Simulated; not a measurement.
# MgHF (singlet): wave-function methods side by side at scale of all distances = 1.773, 6-31G

How much of the correlation energy of MgHF (singlet) does each wave-function method recover here?

Program: an electronic-structure code, Gaussian basis. Level of theory: 6-31G, core rule «outside noble gas», up to 6 orbitals frozen. These are calculated values, not measurements.

Plan: UHF; CCSD(T) on RHF; CCSD(T) on UHF; BCCD(T) on RHF; CISD; CCSDT(Q) on RHF; CCSDT(Q) on UHF; CISDTQ; CCSDTQ on RHF; CASSCF and MRCISD+Q, 2 electrons in 2 orbitals; CASSCF and NEVPT2, 2 electrons in 2 orbitals; Full CI.

31 further runs of the same task are left out: 13 for a known fault of the program, 13 that didn't finish, 5 set aside as unsound or not needed.

## (1) What is computed

The geometry derives from a PBE0/def2-TZVP stationary point (not a proven minimum). All distances are scaled together.

3 atoms, charge 0, spin multiplicity 1.

Atoms are counted from 1 here; the program's logs count them from 0.

No contacts short enough for the rule that draws bonds.

Geometry (Å):

```
F     0.0000    0.0000    3.0728
Mg    0.0000    0.0000   -0.0402
H     0.0000    0.0000   -3.0325
```

In the tables R marks a restricted determinant and U an unrestricted one; 'pair' is the active space of 2 electrons in 2 orbitals; energies count from the table's Hartree-Fock row.

## (2) UHF

in.yaml reads:

```yaml
crystal:
  periodic: [false, false, false]
  atoms:
    - {symbol: F, position_ang: [0.000000, 0.000000, 3.072786]}
    - {symbol: Mg, position_ang: [0.000000, 0.000000, -0.040247]}
    - {symbol: H, position_ang: [0.000000, 0.000000, -3.032539]}
basis:
  gaussian: {orbitals: 6-31G}
magnetization: {spin_polarized: true, initial_magnetization: 0}
hamiltonian: {xc: hf}
output: {orbitals: {seedname: orbitals}}
```

The run is started by

```bash
> dft run in.yaml --threads 1 --pin off --events-out ev --progress --plain --max-ram 2393MiB
```

What it wrote:

```text
Functional definition: HF
  name "HF"
  cite "Fock, Z. Phys. 61, 126 (1930) doi:10.1007/BF01340294"
  parent pbe
  exchange = exact_x
  correlation = 0
239 factors; integrals over basis functions are off by at most 4.5e-4 eV
mean field evaluation 1: about -8142.1675 eV, gradient 2.8e1 eV
mean field evaluation 2: about -8142.1680 eV, gradient 2.8e1 eV
mean field evaluation 4: about -8145.9488 eV, gradient 6.6e0 eV
mean field evaluation 8: about -8146.2932 eV, gradient 6.5e-2 eV
mean field evaluation 16: about -8146.4455 eV, gradient 1.8e0 eV
mean field evaluation 32: about -8144.5593 eV, gradient 2.7e1 eV
mean field evaluation 64: about -8148.5712 eV, gradient 6.5e-1 eV
mean field evaluation 96: about -8146.1452 eV, gradient 4.9e0 eV
mean field evaluation 128: about -8148.6601 eV, gradient 3.4e-1 eV
mean field evaluation 160: about -8144.5215 eV, gradient 1.4e0 eV
mean field evaluation 192: about -8128.0482 eV, gradient 6.1e1 eV
mean field evaluation 224: about -8144.8609 eV, gradient 1.1e1 eV
mean field -8148.66977838 eV, -299.4580909888 hartree, gradient 7.8e-6 eV, S^2 1.169979; 9 other end points of the search recorded, 0 dependent functions left out
reference -8148.66977838 eV, -299.4580909888 hartree; 11, 11 occupied and 13, 13 virtual orbitals, 239 factors
Total energy: -8148.66977838 eV, -299.4580909888 hartree
```

It took 0.42 s on 1 thread of Arm Neoverse V2, shared host.

From the report: ⟨S²⟩ of the determinant 1.170 (pure singlet: 0.00). The determinant is far from a pure spin state, so its energy mixes those of several spin states (harmless only where they are near-degenerate, as at dissociation).

The unrestricted solution breaks the spin symmetry, so the restricted determinant is unstable here.

## (3) CCSD(T) on RHF

Edit in.yaml of step 2 so:

```diff
@@ -8,4 +8,3 @@
   gaussian: {orbitals: 6-31G}
-magnetization: {spin_polarized: true, initial_magnetization: 0}
-hamiltonian: {xc: hf}
-output: {orbitals: {seedname: orbitals}}
+magnetization: {spin_polarized: false}
+correlation: {method: ccsd_t, electrons: outside_noble_gas}
```

The command is unchanged.

What it wrote (excerpt; [...] marks lines left out):

```text
Functional definition: HF
  name "HF"
  cite "Fock, Z. Phys. 61, 126 (1930) doi:10.1007/BF01340294"
  parent pbe
[...]
239 factors; integrals over basis functions are off by at most 4.5e-4 eV
[...]
mean field -8146.29211608 eV, -299.3707135109 hartree, gradient 1.5e-6 eV, S^2 0.000000; 0 other end points of the search recorded, 0 dependent functions left out; unrestricted orbitals would lower it
[...]
unrestricted determinant -8148.66977838 eV, -299.4580909888 hartree, S^2 1.1700
6 core orbitals not correlated: weight in the atoms' cores, before any rotation towards them, 1.000 or more for the frozen orbitals, at most 0.000 for the correlated occupied ones
reference -8146.29211608 eV, -299.3707135109 hartree; 5, 5 occupied and 13, 13 virtual orbitals, 239 factors
second order -4.89578232 eV of doubles, -0.00000000 eV of singles
cycle   1  -4.76886727 eV  change    1.3e-1 eV  update   2.4e-1
[...]
cycle  18  -5.67780572 eV  change   -5.4e-6 eV  update   8.3e-6
perturbative correction -0.35603447 eV, -0.0130840253 hartree
WARN: the results are in doubt because among natural orbitals full CI differs from the method by +0.085 eV
Total energy: -8152.32595627 eV, -299.5924530478 hartree
In doubt: among natural orbitals full CI differs from the method by +0.085 eV
```

It took 0.6 s on 1 thread of Arm Neoverse V2, shared host.

From the report: correlation -6.0338 eV; T1 0.076; largest double amplitude 0.39. Mind the lines of doubt at the end of the log.

## (4) CCSD(T) on UHF

Edit in.yaml of step 3 so:

```diff
@@ -8,3 +8,3 @@
   gaussian: {orbitals: 6-31G}
-magnetization: {spin_polarized: false}
+magnetization: {spin_polarized: true, initial_magnetization: 0}
 correlation: {method: ccsd_t, electrons: outside_noble_gas}
```

The command is unchanged.

What it wrote (excerpt; [...] marks lines left out):

```text
Functional definition: HF
  name "HF"
  cite "Fock, Z. Phys. 61, 126 (1930) doi:10.1007/BF01340294"
  parent pbe
[...]
239 factors; integrals over basis functions are off by at most 4.5e-4 eV
[...]
mean field -8148.66977838 eV, -299.4580909888 hartree, gradient 2.0e-6 eV, S^2 1.169979; 32 other end points of the search recorded, 0 dependent functions left out
determinant -8148.66977838 eV, -299.4580909888 hartree, with singles and doubles -8152.02226389 eV, -299.5812925588 hartree
determinant -8148.47668210 eV, -299.4509948313 hartree, with singles and doubles -8151.67696525 eV, -299.5686030680 hartree
determinant -8147.55180045 eV, -299.4170060577 hartree, with singles and doubles -8151.53479697 eV, -299.5633784798 hartree
determinant -8147.51142670 eV, -299.4155223497 hartree, with singles and doubles -8151.57767150 eV, -299.5649540900 hartree
[...]
determinant -8147.36306400 eV, -299.4100701208 hartree, with singles and doubles -8152.05279868 eV, -299.5824146917 hartree
determinant -8146.29211608 eV, -299.3707135109 hartree, with singles and doubles -8151.96992154 eV, -299.5793690128 hartree
6 core orbitals not correlated: weight in the atoms' cores, before any rotation towards them, 1.000 or more for the frozen orbitals, at most 0.000 for the correlated occupied ones
reference -8148.66977838 eV, -299.4580909888 hartree; 5, 5 occupied and 13, 13 virtual orbitals, 239 factors
second order -2.69793826 eV of doubles, -0.00000000 eV of singles
cycle   1  -3.44869802 eV  change   -3.6e-6 eV  update   4.4e-6
[...]
cycle   5  -3.44871171 eV  change   -1.3e-6 eV  update   1.7e-6
perturbative correction -0.04290584 eV, -0.0015767607 hartree
WARN: the results are in doubt because among natural orbitals full CI differs from the method by -0.156 eV
Total energy: -8152.16139593 eV, -299.5864055671 hartree
In doubt: among natural orbitals full CI differs from the method by -0.156 eV
```

Wall time 3 s (1 thread of Arm Neoverse V2, shared host).

From the report: ⟨S²⟩ of the determinant 1.170 (pure singlet: 0.00); correlation -3.4916 eV; T1 0.083; largest double amplitude 0.11. The determinant is far from a pure spin state, so its energy mixes those of several spin states (harmless only where they are near-degenerate, as at dissociation). The program marks this result as in doubt; its last lines say why.

## (5) BCCD(T) on RHF

Edit in.yaml of step 4 so:

```diff
@@ -8,3 +8,3 @@
   gaussian: {orbitals: 6-31G}
-magnetization: {spin_polarized: true, initial_magnetization: 0}
-correlation: {method: ccsd_t, electrons: outside_noble_gas}
+magnetization: {spin_polarized: false}
+correlation: {method: bccd_t, electrons: outside_noble_gas}
```

Same command.

What it wrote (excerpt; [...] marks lines left out):

```text
Functional definition: HF
  name "HF"
  cite "Fock, Z. Phys. 61, 126 (1930) doi:10.1007/BF01340294"
  parent pbe
[...]
239 factors; integrals over basis functions are off by at most 4.5e-4 eV
[...]
mean field -8146.29211608 eV, -299.3707135109 hartree, gradient 1.5e-6 eV, S^2 0.000000; 0 other end points of the search recorded, 0 dependent functions left out; unrestricted orbitals would lower it
[...]
unrestricted determinant -8148.66977838 eV, -299.4580909888 hartree, S^2 1.1700
6 core orbitals not correlated: weight in the atoms' cores, before any rotation towards them, 1.000 or more for the frozen orbitals, at most 0.000 for the correlated occupied ones
reference -8146.29211608 eV, -299.3707135109 hartree; 5, 5 occupied and 13, 13 virtual orbitals, 239 factors
second order -4.89578232 eV of doubles, -0.00000000 eV of singles
cycle   1  -4.58150579 eV  change    3.1e-1 eV  update   2.4e-1
[...]
cycle  21  -5.62690881 eV  change   -8.7e-7 eV  update   4.1e-6
perturbative correction -0.36548802 eV, -0.0134314372 hartree
Total energy: -8152.28451292 eV, -299.5909300329 hartree
```

Run time: 0.66 s. Hardware: 1 thread of Arm Neoverse V2, shared host.

From the report: correlation -5.9924 eV; largest double amplitude 0.36.

## (6) CISD

Edit in.yaml of step 5 so:

```diff
@@ -8,3 +8,2 @@
   gaussian: {orbitals: 6-31G}
-magnetization: {spin_polarized: false}
-correlation: {method: bccd_t, electrons: outside_noble_gas}
+correlation: {active_space: {ras: {orbitals: [5, 0, 13], electrons: 10, max_holes: 2, max_particles: 2}, fixed_orbitals: true}}
```

Launched as before.

What it wrote:

```text
Functional definition: HF
  name "HF"
  cite "Fock, Z. Phys. 61, 126 (1930) doi:10.1007/BF01340294"
  parent pbe
  exchange = exact_x
  correlation = 0
239 factors; integrals over basis functions are off by at most 4.5e-4 eV
mean field evaluation 1: about -8142.1675 eV, gradient 4.0e1 eV
mean field evaluation 2: about -8142.1680 eV, gradient 4.0e1 eV
mean field evaluation 4: about -8145.9488 eV, gradient 9.3e0 eV
mean field evaluation 8: about -8146.2914 eV, gradient 5.5e-1 eV
mean field evaluation 16: about -8146.2921 eV, gradient 1.5e-6 eV
mean field -8146.29211608 eV, -299.3707135109 hartree, gradient 1.5e-6 eV, S^2 0.000000; 0 other end points of the search recorded, 0 dependent functions left out
reference -8146.29211608 eV, -299.3707135109 hartree; 11, 11 occupied and 13, 13 virtual orbitals, 239 factors
state -8151.26672827 eV, -299.5535271371 hartree
Total energy: -8151.26672827 eV, -299.5535271371 hartree
```

It took 0.48 s on 1 thread of Arm Neoverse V2, shared host.

From the report: 1,764 determinants.

## (7) CCSDT(Q) on RHF

Edit in.yaml of step 6 so:

```diff
@@ -8,2 +8,3 @@
   gaussian: {orbitals: 6-31G}
-correlation: {active_space: {ras: {orbitals: [5, 0, 13], electrons: 10, max_holes: 2, max_particles: 2}, fixed_orbitals: true}}
+magnetization: {spin_polarized: false}
+correlation: {method: ccsdt_q, electrons: outside_noble_gas}
```

Launched as before.

What it wrote (excerpt; [...] marks lines left out):

```text
Functional definition: HF
  name "HF"
  cite "Fock, Z. Phys. 61, 126 (1930) doi:10.1007/BF01340294"
  parent pbe
[...]
424 factors; integrals over basis functions are off by at most 4.7e-8 eV
[...]
mean field -8146.29215804 eV, -299.3707150528 hartree, gradient 1.5e-6 eV, S^2 0.000000; 0 other end points of the search recorded, 0 dependent functions left out; unrestricted orbitals would lower it
[...]
unrestricted determinant -8148.66990028 eV, -299.4580954685 hartree, S^2 1.1700
6 core orbitals not correlated: weight in the atoms' cores, before any rotation towards them, 1.000 or more for the frozen orbitals, at most 0.000 for the correlated occupied ones
reference -8146.29215804 eV, -299.3707150528 hartree; 5, 5 occupied and 13, 13 virtual orbitals, 424 factors
second order -4.89594405 eV of doubles, -0.00000000 eV of singles
cycle   1  -4.76896714 eV  change    1.3e-1 eV  update   2.5e-1
[...]
cycle  36  -6.03702747 eV  change    4.0e-7 eV  update   1.1e-6
perturbative correction -0.05189078 eV, -0.0019069510 hartree
WARN: these amplitudes may be one of several solutions (largest doubles amplitude 0.55, level shift 0.00 eV)
Total energy: -8152.38107629 eV, -299.5944786713 hartree
```

Wall time 1.4 s (1 thread of Arm Neoverse V2, shared host).

From the report: correlation -6.0889 eV; T1 0.099; largest double amplitude 0.55. The report flags that the cluster equations may have other roots.

## (8) CCSDT(Q) on UHF

Edit in.yaml of step 7 so:

```diff
@@ -8,3 +8,3 @@
   gaussian: {orbitals: 6-31G}
-magnetization: {spin_polarized: false}
+magnetization: {spin_polarized: true, initial_magnetization: 0}
 correlation: {method: ccsdt_q, electrons: outside_noble_gas}
```

The command is unchanged.

What it wrote (excerpt; [...] marks lines left out):

```text
Functional definition: HF
  name "HF"
  cite "Fock, Z. Phys. 61, 126 (1930) doi:10.1007/BF01340294"
  parent pbe
[...]
424 factors; integrals over basis functions are off by at most 4.7e-8 eV
[...]
mean field -8148.66990028 eV, -299.4580954685 hartree, gradient 1.8e-6 eV, S^2 1.169984; 30 other end points of the search recorded, 0 dependent functions left out
determinant -8148.66990028 eV, -299.4580954685 hartree, with singles and doubles -8152.02242478 eV, -299.5812984715 hartree
determinant -8148.47680552 eV, -299.4509993669 hartree, with singles and doubles -8151.67715779 eV, -299.5686101436 hartree
determinant -8147.55196616 eV, -299.4170121471 hartree, with singles and doubles -8151.53491171 eV, -299.5633826967 hartree
determinant -8147.51153189 eV, -299.4155262152 hartree, with singles and doubles -8151.57782284 eV, -299.5649596515 hartree
[...]
determinant -8147.51153189 eV, -299.4155262152 hartree, with singles and doubles -8151.98467749 eV, -299.5799112842 hartree
determinant -8147.36318505 eV, -299.4100745696 hartree, with singles and doubles -8152.05295823 eV, -299.5824205551 hartree
determinant -8146.29215804 eV, -299.3707150528 hartree, with singles and doubles -8151.97004373 eV, -299.5793735033 hartree
6 core orbitals not correlated: weight in the atoms' cores, before any rotation towards them, 1.000 or more for the frozen orbitals, at most 0.000 for the correlated occupied ones
reference -8148.66990028 eV, -299.4580954685 hartree; 5, 5 occupied and 13, 13 virtual orbitals, 424 factors
second order -2.69799933 eV of doubles, -0.00000000 eV of singles
cycle   1  -2.95059459 eV  change   -2.5e-1 eV  update   9.1e-2
[...]
cycle  72  -3.59718599 eV  change   -1.8e-7 eV  update   2.0e-7
perturbative correction -0.05017312 eV, -0.0018438281 hartree
Total energy: -8152.31725939 eV, -299.5921334433 hartree
```

Run time: 8 s. Hardware: 1 thread of Arm Neoverse V2, shared host.

From the report: ⟨S²⟩ of the determinant 1.170 (pure singlet: 0.00); correlation -3.6474 eV; T1 0.110; largest double amplitude 0.29. The determinant is far from a pure spin state, so its energy mixes those of several spin states (harmless only where they are near-degenerate, as at dissociation).

[end of part 1 of 2]
